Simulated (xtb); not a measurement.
# C3H3NO (isoxazole): GFN1-xTB

We compute an optimisation with harmonic vibrations of C3H3NO (isoxazole). 

The results are computed with xtb 6.7.1 later snapshot.

7 further runs of the same task are left out: 7 set aside as unsound or not needed.

**Experimental background.**

NIST CCCBDB quotes, for the gas: dipole moment 2.9 D.

The runs below are set against these values where they give the same quantity.

### 1 Starting point

C3H3NO: 8 atoms, total charge 0, spin state singlet. As SMILES, `c1cnoc1`. The shape is that of a PBE0-D4/def2-TZVP optimisation. The run starts from this shape.

Bond lengths: C1–C2 1.416 Å, C2–N3 1.302 Å, N3–O4 1.373 Å, C1–C5 1.352 Å, O4–C5 1.333 Å, C1–H6 1.076 Å, C2–H7 1.080 Å, C5–H8 1.079 Å. Some angles: C1–C2–N3 112.0°, C2–C1–C5 102.7°, C2–N3–O4 105.7°, N3–O4–C5 109.2°, C1–C5–O4 110.4°, C1–C2–H7 129.0°, N3–C2–H7 119.0°, C2–C1–H6 128.9°, C5–C1–H6 128.4°, C1–C5–H8 133.5°.

### 2 An optimisation with harmonic vibrations at GFN1-xTB

mol.xyz reads:

```xyz
8
start
C     -0.44856000     0.32392000     0.55053000
C      0.93039000     0.00424000     0.56542000
N      1.31976000    -0.53170000    -0.55582000
O      0.20180000    -0.58240000    -1.35041000
C     -0.83350000    -0.07371000    -0.68304000
H     -1.04670000     0.77191000     1.32518000
H      1.65248000     0.14685000     1.35616000
H     -1.77567000    -0.05912000    -1.20802000
```

The run is started by

```
$ xtb --ohess vtight --gfn 1 -- mol.xyz > run.log
```

Standard output:

```text
* xtb version 6.7.1
[...]
          :  # basis functions                  26          :
[...]
          :  # electrons                        26          :
[...]
          :  Hamiltonian                  GFN1-xTB          :
[...]
          :  net charge                          0          :
          :  unpaired electrons                  0          :
[...]
   *** convergence criteria satisfied after 9 iterations ***
[...]
   *** GEOMETRY OPTIMIZATION CONVERGED AFTER 7 ITERATIONS ***
[...]
   *** convergence criteria satisfied after 3 iterations ***
[...]
         ::                     SUMMARY                     ::
         :::::::::::::::::::::::::::::::::::::::::::::::::::::
         :: total energy             -15.785290356292 Eh    ::
         :: gradient norm              0.000015068940 Eh/a0 ::
         :: HOMO-LUMO gap              4.711909344624 eV    ::
         ::.................................................::
         :: SCC energy               -15.955318124276 Eh    ::
         :: -> electrostatic           0.021543193986 Eh    ::
         :: repulsion energy           0.172265627561 Eh    ::
         :: dispersion energy         -0.002237859577 Eh    ::
         :: halogen bond corr.         0.000000000000 Eh    ::
         :: add. restraining           0.000000000000 Eh    ::
         :: total charge              -0.000000000000 e     ::
         :::::::::::::::::::::::::::::::::::::::::::::::::::::
[...]
        13        2.0000           -0.4443290             -12.0908 (HOMO)
        14                         -0.2711695              -7.3789 (LUMO)
[...]
     #   Z sym  total        # sym  WBO       # sym  WBO       # sym  WBO
 ---------------------------------------------------------------------------
     1   6      3.983 --     5      1.587     2      1.307     6      0.978
     2   6      3.970 --     3      1.607     1      1.307     7      0.976
     3   7      2.924 --     2      1.607     4      1.064     5      0.186
     4   8      2.370 --     5      1.147     3      1.064
     5   6      3.902 --     1      1.587     4      1.147     8      0.967
                             3      0.186
     6   1      0.998 --     1      0.978
     7   1      1.008 --     2      0.976
     8   1      1.005 --     5      0.967
 ---------------------------------------------------------------------------
[...]
 projected vibrational frequencies (cm⁻¹)
eigval :       -0.00    -0.00    -0.00    -0.00    -0.00     0.00
eigval :      579.77   611.94   790.44   805.01   852.41   873.98
eigval :      886.34   979.25  1033.06  1116.00  1138.02  1238.42
eigval :     1373.93  1409.12  1559.11  3168.70  3181.84  3200.25
 reduced masses (amu)
    1:      4.82    2:      7.05    3:      7.42    4:      5.57    5:      6.05    6:      6.42
    7:      3.66    8:      6.36    9:      1.24   10:      1.25   11:      1.27   12:      4.62
   13:      6.70   14:      2.98   15:      1.29   16:      1.62   17:      1.58   18:      3.61
[...]
         ::                  THERMODYNAMIC                  ::
         :::::::::::::::::::::::::::::::::::::::::::::::::::::
         :: total free energy         -15.754999347461 Eh   ::
         ::.................................................::
         :: total energy              -15.785290356292 Eh   ::
         :: zero point energy           0.056493044425 Eh   ::
         :: G(RRHO) w/o ZPVE           -0.026202035594 Eh   ::
         :: G(RRHO) contrib.            0.030291008831 Eh   ::
         :::::::::::::::::::::::::::::::::::::::::::::::::::::
[...]
          | TOTAL ENERGY              -15.785290356292 Eh   |
          | TOTAL ENTHALPY            -15.724205660180 Eh   |
          | TOTAL FREE ENERGY         -15.754999347461 Eh   |
          | GRADIENT NORM               0.000015060058 Eh/α |
[...]
```

Standard error:

```text
normal termination of xtb
```

It also wrote vibspectrum:

```text
$vibrational spectrum
#  mode     symmetry     wave number   IR intensity    selection rules
#                         cm**(-1)      (km*mol⁻¹)        IR
     1                      -0.00         0.00000          -
     2                      -0.00         0.00000          -
     3                      -0.00         0.00000          -
     4                      -0.00         0.00000          -
     5                      -0.00         0.00000          -
     6                       0.00         0.00000          -
     7        a            579.77        13.88176         YES
     8        a            611.94         1.92192         YES
     9        a            790.44        12.17328         YES
    10        a            805.01         5.92807         YES
    11        a            852.41         0.13259         YES
    12        a            873.98         0.20461         YES
    13        a            886.34         1.70601         YES
    14        a            979.25       109.96406         YES
    15        a           1033.06         4.35375         YES
    16        a           1116.00        20.14766         YES
    17        a           1138.02         1.51857         YES
    18        a           1238.42        28.95387         YES
    19        a           1373.93         9.12221         YES
    20        a           1409.12        54.08846         YES
    21        a           1559.11        31.41356         YES
    22        a           3168.70         0.60396         YES
    23        a           3181.84         3.71763         YES
    24        a           3200.25         0.71577         YES
$end
```

Run time: 0.32 s. Hardware: 1 thread of Arm Neoverse N1, shared host.

### 3 Summary of results

Level: GFN1-xTB.

| quantity | value |
| --- | --- |
| total energy at the end | -15.78529 Eh |
| dipole moment | 3.08 D |
| HOMO energy | -12.09 eV |
| LUMO energy | -7.38 eV |
| HOMO–LUMO gap | 4.71 eV |
| dispersion energy | -5.88 kJ/mol |
| lowest harmonic wavenumber | 580 cm⁻¹ |
| highest harmonic wavenumber | 3200 cm⁻¹ |
| zero-point energy | 148.3 kJ/mol |

At the final geometry: Bond lengths: C1–C2 1.410 Å, C2–N3 1.309 Å, N3–O4 1.356 Å, C1–C5 1.362 Å, O4–C5 1.328 Å, C1–H6 1.076 Å, C2–H7 1.077 Å, C5–H8 1.078 Å. Some angles: C1–C2–N3 110.5°, C2–C1–C5 103.2°, C2–N3–O4 107.2°, N3–O4–C5 108.9°, C1–C5–O4 110.2°, C1–C2–H7 128.8°, N3–C2–H7 120.6°, C2–C1–H6 128.2°, C5–C1–H6 128.6°, C1–C5–H8 132.8°. All 18 modes are real, so the shape is a minimum at this level. Experiment gives 2.90 D for the dipole moment (NIST CCCBDB), so the computed value is 0.18 D (6 %) too high.
